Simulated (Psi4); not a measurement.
**CH2Cl2 (dichloromethane) at BHLYP/aug-cc-pVDZ**

What is the vertical ionisation energy of CH2Cl2 (dichloromethane) at BHLYP/aug-cc-pVDZ? 

The calculation is run with Psi4 1.11.

1 further run of the same task is left out (set aside as unsound or not needed).

**Experimental background.**

From NIST CCCBDB, for the gas: dipole moment 1.6 D.

How close the calculation comes is told below.

## 1. The molecule

CH2Cl2 has 5 atoms, charge 0, and is taken as a singlet. SMILES: `ClCCl`. The shape is that of a PBE0-D4/def2-TZVP optimisation.

Bond lengths: Cl1–C2 1.762 Å, C2–Cl3 1.762 Å, C2–H4 1.086 Å, C2–H5 1.086 Å. Angles: Cl1–C2–Cl3 112.9°, Cl1–C2–H4 108.1°, Cl1–C2–H5 108.1°, Cl3–C2–H4 108.1°, Cl3–C2–H5 108.1°, H4–C2–H5 111.4°.

## 2. The energy at BHLYP/aug-cc-pVDZ

calc.dat

```
memory 1600 MB

molecule {
  Cl     1.630750    -0.338670     0.265360
  C     -0.101090    -0.082670     0.062890
  Cl    -0.474220     1.284450    -0.984760
  H     -0.525010    -0.976700    -0.384090
  H     -0.530410     0.113600     1.040610
  units angstrom
  symmetry c1
  no_reorient
  no_com
}

set {
  basis                aug-cc-pVDZ
  puream               true
  e_convergence        1e-09
  d_convergence        1e-08
  scf_type             pk
  dft_radial_points    99
  dft_spherical_points 590
}

e, wfn = energy('bhhlyp', return_wfn=True)
oeprop(wfn, 'DIPOLE', 'MAYER_INDICES', 'WIBERG_LOWDIN_INDICES', title='BHHLYP')
```

Run with:

```bash
$ psi4 -i calc.dat -o calc.out -n 1
```

calc.out:

```text
[...]
  Running in c1 symmetry.
[...]
  Nuclear repulsion =  134.840211842416522
[...]
  Multiplicity = 1
[...]
  Nalpha       = 21
  Nbeta        = 21
[...]
    Number of basis functions: 95
[...]
   @RKS iter   1:  -959.65173841933563   -1.27170e-01   2.86067e-03 DIIS/ADIIS
[...]
   @RKS iter  10:  -959.69370919538471   -1.13687e-11   2.93330e-09 DIIS
[...]
    Orbital Energies [Eh]
    ---------------------
    Doubly Occupied:
       1A   -102.824135     2A   -102.824135     3A    -10.723171
       4A     -9.901668     5A     -9.901645     6A     -7.552819
       7A     -7.552817     8A     -7.545309     9A     -7.545309
      10A     -7.545033    11A     -7.545032    12A     -1.032040
      13A     -0.945616    14A     -0.765045    15A     -0.578018
      16A     -0.535470    17A     -0.514241    18A     -0.396164
      19A     -0.395622    20A     -0.374726    21A     -0.369964
[...]
  @RKS Final Energy:  -959.69370919538471
   => Energetics <=
    Nuclear Repulsion Energy =            134.8402118424165224
    One-Electron Energy =               -1591.3518643188604074
    Two-Electron Energy =                 528.9766149917828670
    DFT Exchange-Correlation Energy =     -32.1586717107236595
    Empirical Dispersion Energy =           0.0000000000000000
    VV10 Nonlocal Energy =                  0.0000000000000000
    Total Energy =                       -959.6937091953847130
[...]
 Multipole Moments:
 ------------------------------------------------------------------------------------
     Multipole            Electronic (a.u.)      Nuclear  (a.u.)        Total (a.u.)
 ------------------------------------------------------------------------------------
 L = 1.  Multiply by 2.5417464519 to convert [e a0] to [Debye]
 Dipole X            :        -34.4907141           34.0132750           -0.4774391
 Dipole Y            :        -28.2055871           27.8151434           -0.3904437
 Dipole Z            :         21.4542517          -21.1572603            0.2969914
 Magnitude           :                                                    0.6845423
[...]
```

Run time: 17 s. Hardware: 1 thread of Intel Xeon Platinum 8488C (Sapphire Rapids), shared host; peak memory 0.83 GiB.

## 3. The doublet cation: energy and gradient at UBHLYP/aug-cc-pVDZ

job.json

```json
{
 "schema_name": "qcschema_input",
 "schema_version": 1,
 "molecule": {
  "schema_name": "qcschema_molecule",
  "schema_version": 2,
  "symbols": ["Cl", "C", "Cl", "H", "H"],
  "geometry": [3.08167088, -0.63999355, 0.50145772, -0.19103241, -0.15622366, 0.11884488, -0.89614592, 2.42725872, -1.8609267, -0.99212511, -1.84569551, -0.72582491, -1.00232963, 0.21467289, 1.9664679],
  "molecular_charge": 1,
  "molecular_multiplicity": 2,
  "fix_symmetry": "c1",
  "fix_com": true,
  "fix_orientation": true
 },
 "driver": "gradient",
 "model": {
  "method": "bhhlyp",
  "basis": "aug-cc-pVDZ"
 },
 "keywords": {
  "reference": "uks",
  "puream": true,
  "e_convergence": 1e-09,
  "d_convergence": 1e-08,
  "scf_type": "pk",
  "dft_radial_points": 99,
  "dft_spherical_points": 590,
  "maxiter": 100,
  "scf_properties": ["DIPOLE", "LOWDIN_CHARGES", "MAYER_INDICES"]
 }
}
```

Run with:

```bash
$ psi4 --qcschema job.json -n 1 --memory 1600MB
```

stdout:

```text
[...]
  Running in c1 symmetry.
[...]
  Nuclear repulsion =  134.840211887905980
[...]
  Multiplicity = 2
[...]
  Nalpha       = 21
  Nbeta        = 20
[...]
    Number of basis functions: 95
[...]
   @UKS iter   1:  -959.24804270659001    2.76525e-01   2.18329e-03 ADIIS/DIIS
[...]
   @UKS iter  13:  -959.27359064352004   -8.18545e-12   7.12684e-09 DIIS
[...]
   @S^2 Observed:                7.554374733E-01
[...]
    Orbital Energies [Eh]
    ---------------------
    Alpha Occupied:
       1A   -103.119172     2A   -103.119170     3A    -10.983379
       4A    -10.192678     5A    -10.192655     6A     -7.844559
       7A     -7.844557     8A     -7.841634     9A     -7.841632
      10A     -7.833500    11A     -7.833498    12A     -1.306413
      13A     -1.226470    14A     -1.033286    15A     -0.845511
      16A     -0.796239    17A     -0.777152    18A     -0.684669
      19A     -0.657894    20A     -0.654582    21A     -0.637988
    Alpha Virtual:
      22A     -0.207129    23A     -0.164813    24A     -0.151743
      25A     -0.116316    26A     -0.096479    27A     -0.086049
[...]
  @UKS Final Energy:  -959.27359064352004
   => Energetics <=
    Nuclear Repulsion Energy =            134.8402118879059799
    One-Electron Energy =               -1579.8038874525145729
    Two-Electron Energy =                 517.6538256834008962
    DFT Exchange-Correlation Energy =     -31.9637407623122947
    Empirical Dispersion Energy =           0.0000000000000000
    VV10 Nonlocal Energy =                  0.0000000000000000
    Total Energy =                       -959.2735906435200377
[...]
 Multipole Moments:
 ------------------------------------------------------------------------------------
     Multipole            Electronic (a.u.)      Nuclear  (a.u.)        Total (a.u.)
 ------------------------------------------------------------------------------------
 L = 1.  Multiply by 2.5417464519 to convert [e a0] to [Debye]
 Dipole X            :        -33.7421018           34.0132751            0.2711733
 Dipole Y            :        -27.5933723           27.8151433            0.2217710
 Dipole Z            :         20.9885750          -21.1572604           -0.1686854
 Magnitude           :                                                    0.3888085
[...]
  -Total Gradient:
     Atom            X                  Y                   Z
    ------   -----------------  -----------------  -----------------
       1        0.014481140638     0.002858895667    -0.002133008319
       2       -0.031579397255    -0.025823538811     0.019646630706
       3        0.003172998011     0.011579187786    -0.008849170515
       4        0.006937173800     0.011121968722     0.002760024564
       5        0.006992562807     0.000267148900    -0.011427262224
[...]
```

The result, in JSON:

```text
{
 "driver": "gradient",
 "model": {
  "method": "bhhlyp",
  "basis": "aug-cc-pVDZ"
 },
 "success": true,
 "return_result": [0.014481140638152604, 0.002858895666673824, -0.0021330083186734614, -0.031579397254720615, -0.02582353881094991, 0.019646630706000957, 0.0031729980112563255, 0.011579187785929132, -0.008849170514866223, 0.006937173800142228, 0.011121968721638356, 0.0027600245643505036, 0.006992562806891436, 0.0002671488997059955, -0.011427262224058862],
 "properties": {
  "calcinfo_nbasis": 95,
  "calcinfo_nmo": 95,
  "calcinfo_nalpha": 21,
  "calcinfo_nbeta": 20,
  "calcinfo_natom": 5,
  "nuclear_repulsion_energy": 134.84021188790598,
  "return_energy": -959.27359064352,
  "return_gradient": [0.014481140638152604, 0.002858895666673824, -0.0021330083186734614, -0.031579397254720615, -0.02582353881094991, 0.019646630706000957, 0.0031729980112563255, 0.011579187785929132, -0.008849170514866223, 0.006937173800142228, 0.011121968721638356, 0.0027600245643505036, 0.006992562806891436, 0.0002671488997059955, -0.011427262224058862],
  "scf_one_electron_energy": -1579.8038874525146,
  "scf_two_electron_energy": 517.6538256834009,
  "scf_xc_energy": -31.963740762312295,
  "scf_dipole_moment": [0.2711732887703562, 0.22177098255459882, -0.16868535079510139],
  "scf_total_energy": -959.27359064352,
  "scf_total_gradient": [0.014481140638152604, 0.002858895666673824, -0.0021330083186734614, -0.031579397254720615, -0.02582353881094991, 0.019646630706000957, 0.0031729980112563255, 0.011579187785929132, -0.008849170514866223, 0.006937173800142228, 0.011121968721638356, 0.0027600245643505036, 0.006992562806891436, 0.0002671488997059955, -0.011427262224058862],
  "scf_iterations": 13
 }
}
```

Run time: 46 s. Hardware: 1 thread of Intel Xeon Platinum 8488C (Sapphire Rapids), shared host; peak memory 0.84 GiB.

## 4. Outcome

Level: BHLYP/aug-cc-pVDZ.

```
                                          quantity          value
                      singlet CH2Cl2: total energy  -959.69371 Eh
                     singlet CH2Cl2: dipole moment         1.74 D
                       singlet CH2Cl2: HOMO energy      -10.07 eV
                       singlet CH2Cl2: LUMO energy        0.08 eV
                     singlet CH2Cl2: HOMO–LUMO gap       10.15 eV
                      doublet cation: total energy  -959.27359 Eh
doublet cation: HOMO energy (highest over α and β)      -16.07 eV
 doublet cation: LUMO energy (lowest over α and β)      -12.82 eV
                              doublet cation: ⟨S²⟩          0.755
          doublet cation: largest force on an atom     2.328 eV/Å
vertical ionisation energy (to the doublet cation)      11.432 eV
```

**Reading.** Removing an electron at fixed nuclei costs 11.43 eV (1103 kJ/mol). −ε(HOMO) before ionisation, 10.07 eV, is 1.36 eV below this ionisation energy. At BHLYP/aug-cc-pVDZ: The measured dipole moment is 1.60 D (NIST CCCBDB); the computed value is 0.14 D (9 %) too high.
